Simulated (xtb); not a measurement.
xtb input (GFN2-xTB):

```bash
xtb mol.xyz --gfn 2 --sp --chrg 1 --uhf 1
```
mol.xyz:
```
12

C      0.00645702     0.00137118     1.45419528
C      0.00055087     0.00011698     0.12406297
H      0.00482541     0.92504598     2.01974462
H      0.01311859    -0.92123548     2.02144868
C     -0.00871144     1.26990929    -0.67778781
H     -0.00983323     2.15257845    -0.03893565
H      0.86531059     1.32034450    -1.33448046
H     -0.88895351     1.31247184    -1.32668362
C      0.00270273    -1.27118527    -0.67544245
H      0.00950511    -2.15264813    -0.03496206
H     -0.87711609    -1.32285146    -1.32425130
H      0.87714802    -1.31497880    -1.33204813
```

Output:

```
-----------------------------------------------------------
     |                   =====================                   |
     |                           x T B                           |
     |                   =====================                   |
     |                         S. Grimme                         |
     |          Mulliken Center for Theoretical Chemistry        |
     |                    University of Bonn                     |
      -----------------------------------------------------------

   xtb is free software: you can redistribute it and/or modify it under
   the terms of the GNU Lesser General Public License as published by
   the Free Software Foundation, either version 3 of the License, or
   (at your option) any later version.

   xtb is distributed in the hope that it will be useful,
   but WITHOUT ANY WARRANTY; without even the implied warranty of
   MERCHANTABILITY or FITNESS FOR A PARTICULAR PURPOSE.  See the
   GNU Lesser General Public License for more details.

   Cite this work as:
   * C. Bannwarth, E. Caldeweyher, S. Ehlert, A. Hansen, P. Pracht,
     J. Seibert, S. Spicher, S. Grimme, WIREs Comput. Mol. Sci., 2020, 11,
     e01493. DOI: 10.1002/wcms.1493

   for GFN2-xTB:
   * C. Bannwarth, S. Ehlert and S. Grimme., J. Chem. Theory Comput., 2019,
     15, 1652-1671. DOI: 10.1021/acs.jctc.8b01176
   for GFN1-xTB:
   * S. Grimme, C. Bannwarth, P. Shushkov, J. Chem. Theory Comput., 2017,
     13, 1989-2009. DOI: 10.1021/acs.jctc.7b00118
   for GFN0-xTB:
   * P. Pracht, E. Caldeweyher, S. Ehlert, S. Grimme, ChemRxiv, 2019, preprint.
     DOI: 10.26434/chemrxiv.8326202.v1
   for GFN-FF:
   * S. Spicher and S. Grimme, Angew. Chem. Int. Ed., 2020, 59, 15665-15673.
     DOI: 10.1002/anie.202004239

   for ALPB and GBSA implicit solvation:
   * S. Ehlert, M. Stahn, S. Spicher, S. Grimme, J. Chem. Theory Comput.,
     2021, 17, 4250-4261. DOI: 10.1021/acs.jctc.1c00471

   for ddCOSMO and CPCM-X implicit solvation:
   * M. Stahn, S. Ehlert, S. Grimme, J. Phys. Chem. A,
     2023, XX, XXXX-XXXX. DOI: 10.1021/acs.jpca.3c04382

   for DFT-D4:
   * E. Caldeweyher, C. Bannwarth and S. Grimme, J. Chem. Phys., 2017,
     147, 034112. DOI: 10.1063/1.4993215
   * E. Caldeweyher, S. Ehlert, A. Hansen, H. Neugebauer, S. Spicher,
     C. Bannwarth and S. Grimme, J. Chem. Phys., 2019, 150, 154122.
     DOI: 10.1063/1.5090222
   * E. Caldeweyher, J.-M. Mewes, S. Ehlert and S. Grimme, Phys. Chem. Chem. Phys.
     2020, 22, 8499-8512. DOI: 10.1039/D0CP00502A

   for sTDA-xTB:
   * S. Grimme and C. Bannwarth, J. Chem. Phys., 2016, 145, 054103.
     DOI: 10.1063/1.4959605

   in the mass-spec context:
   * V. Asgeirsson, C. Bauer and S. Grimme, Chem. Sci., 2017, 8, 4879.
[...]
         :: HOMO-LUMO gap              5.059267716197 eV    ::
         ::.................................................::
         :: SCC energy               -12.317853050057 Eh    ::
         :: -> isotropic ES            0.099307672531 Eh    ::
         :: -> anisotropic ES         -0.018478480700 Eh    ::
         :: -> anisotropic XC          0.014319780456 Eh    ::
         :: -> dispersion             -0.004244003612 Eh    ::
         :: repulsion energy           0.216551854073 Eh    ::
         :: add. restraining           0.000000000000 Eh    ::
         :: total charge               1.000000000000 e     ::
         :::::::::::::::::::::::::::::::::::::::::::::::::::::

           -------------------------------------------------
          |                Property Printout                |
           -------------------------------------------------

    * Orbital Energies and Occupations

         #    Occupation            Energy/Eh            Energy/eV
      -------------------------------------------------------------
         1        2.0000           -0.8715666             -23.7165
         2        2.0000           -0.8230961             -22.3976
         3        2.0000           -0.8120596             -22.0973
         4        2.0000           -0.7558975             -20.5690
         5        2.0000           -0.7291827             -19.8421
         6        2.0000           -0.7207931             -19.6138
         7        2.0000           -0.7147265             -19.4487
         8        2.0000           -0.6693146             -18.2130
         9        2.0000           -0.6648128             -18.0905
        10        2.0000           -0.6639307             -18.0665
        11        2.0000           -0.6542746             -17.8037
        12        1.0000           -0.6342999             -17.2602 (HOMO)
        13                         -0.4483752             -12.2009 (LUMO)
        14                         -0.1312657              -3.5719
        15                         -0.1093951              -2.9768
        16                         -0.0488186              -1.3284
        17                         -0.0160463              -0.4366
        18                         -0.0010006              -0.0272
        19                          0.0039977               0.1088
        20                          0.0090695               0.2468
        21                          0.0139928               0.3808
        22                          0.0468849               1.2758
        23                          0.1711130               4.6562
        24                          0.3666398               9.9768
      -------------------------------------------------------------
                  HL-Gap            0.1859247 Eh            5.0593 eV
             Fermi-level           -0.5928124 Eh          -16.1312 eV

     #   Z          covCN         q      C6AA      α(0)
     1   6 C        2.842    -0.003    28.086     8.685
     2   6 C        2.934     0.108    25.613     8.300
     3   1 H        0.925     0.147     1.414     1.859
     4   1 H        0.925     0.147     1.414     1.859
     5   6 C        3.757    -0.141    23.278     6.879
     6   1 H        0.925     0.114     1.663     2.017
     7   1 H        0.924     0.164     1.301     1.784
     8   1 H        0.924     0.164     1.301     1.784
     9   6 C        3.757    -0.141    23.278     6.879
    10   1 H        0.925     0.114     1.663     2.017
    11   1 H        0.924     0.164     1.301     1.784
    12   1 H        0.924     0.164     1.301     1.784

 Mol. C6AA /au·bohr⁶  :        869.541618
 Mol. C8AA /au·bohr⁸  :      19742.543534
 Mol. α(0) /au        :         45.630441

Wiberg/Mayer (AO) data.
largest (>0.10) Wiberg bond orders for each atom

 ---------------------------------------------------------------------------
     #   Z sym  total        # sym  WBO       # sym  WBO       # sym  WBO
 ---------------------------------------------------------------------------
     1   6 C    3.642 --     2 C    1.523     4 H    0.954     3 H    0.954
     2   6 C    3.916 --     1 C    1.523     9 C    1.123     5 C    1.123
     3   1 H    0.978 --     1 C    0.954
     4   1 H    0.978 --     1 C    0.954
     5   6 C    3.973 --     2 C    1.123     6 H    0.973     8 H    0.871
                             7 H    0.871
     6   1 H    0.987 --     5 C    0.973
     7   1 H    0.971 --     5 C    0.871
     8   1 H    0.971 --     5 C    0.871
     9   6 C    3.973 --     2 C    1.123    10 H    0.973    12 H    0.871
                            11 H    0.871
    10   1 H    0.987 --     9 C    0.973
    11   1 H    0.971 --     9 C    0.871
    12   1 H    0.971 --     9 C    0.871
 ---------------------------------------------------------------------------

Topologies differ in total number of bonds
Writing topology from bond orders to xtbtopo.mol

molecular dipole:
                 x           y           z       tot (Debye)
 q only:       -0.001      -0.000      -0.164
   full:       -0.001      -0.000      -0.144       0.365
molecular quadrupole (traceless):
                xx          xy          yy          xz          yz          zz
 q only:       -5.720      -0.036       2.228       0.041       0.001       3.491
  q+dip:       -6.296      -0.038       2.230       0.046       0.002       4.067
   full:       -4.911      -0.030       1.664       0.036       0.002       3.247

           -------------------------------------------------
          | TOTAL ENERGY              -12.101301195984 Eh   |
          | GRADIENT NORM               0.099146525180 Eh/α |
          | HOMO-LUMO GAP               5.059267716197 eV   |
           -------------------------------------------------

------------------------------------------------------------------------
------------------------------------------------------------------------
 total:
Note: The following floating-point exceptions are signalling: IEEE_UNDERFLOW_FLAG IEEE_DENORMAL
normal termination of xtb
 SCF:
```
